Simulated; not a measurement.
**Property card for MgB₂**

MgB2:
```xyz
3
Lattice="3.0716 0.0000 0.0000 -1.5358 2.6600 0.0000 0.0000 0.0000 3.5359" Properties=species:S:1:pos:R:3 pbc="T T T"
Mg     0.0000     0.0000     0.0000
B      1.5358     0.8867     1.7680
B      0.0000     1.7734     1.7680
```

Space group P6/mmm (No. 191); conventional cell a = b = 3.072 Å, c = 3.536 Å, α = β = 90.00°, γ = 120.00°.

Method: the unnamed program at the PBE level (PAW). Geometry: relaxed at this level of theory. Other levels are named where they apply.

**Cell and energy**

```
Quantity                                                      Result
-----------------------------------------------------  -------------
Volume per atom                                              9.63 Å³
Density                                                   2.64 g/cm³
Formation energy from the elements (no fitted shifts)  -0.13 eV/atom
```

**Electronic structure**

```
Item                                                                         Value
------------------------------------  --------------------------------------------
Electronic character                                             metallic (no gap)
Density of states at the Fermi level  0.23 states/eV per atom (mean over ±0.08 eV)
```

**Mechanics**

```
Quantity                             Result
----------------------------------  -------
Bulk modulus (Birch–Murnaghan fit)  143 GPa
Pressure derivative B′                  3.5
```

Measured values beside these (the calculation is for a static lattice, so differences also hold thermal and zero-point effects unless the basis says static lattice):

| quantity | measured | PBE | basis and source |
|---|---|---|---|
| a (Å) | 3.083 | 3.072 | room temperature; 300 K; as given in I. Loa, K. Kunc, K. Syassen et al., Physical review. B, Condensed matter (2002), arXiv:cond-mat/0206051 |
| c (Å) | 3.521 | 3.536 | room temperature; 300 K; as given in I. Loa, K. Kunc, K. Syassen et al., Physical review. B, Condensed matter (2002), arXiv:cond-mat/0206051 |
| ΔH_f (eV/atom) | -0.32 | -0.13 | room temperature; 298 K; as given in Amanda Wang, Ryan Kingsbury, Matthew McDermott et al., Scientific Reports (2021), doi:10.1038/s41598-021-94550-5 |

The PBE relaxation kept the symmetry of its start. The references are the lowest solids computed at this level, not always the standard phases.

Potentials: the later of the program's two PAW sets.
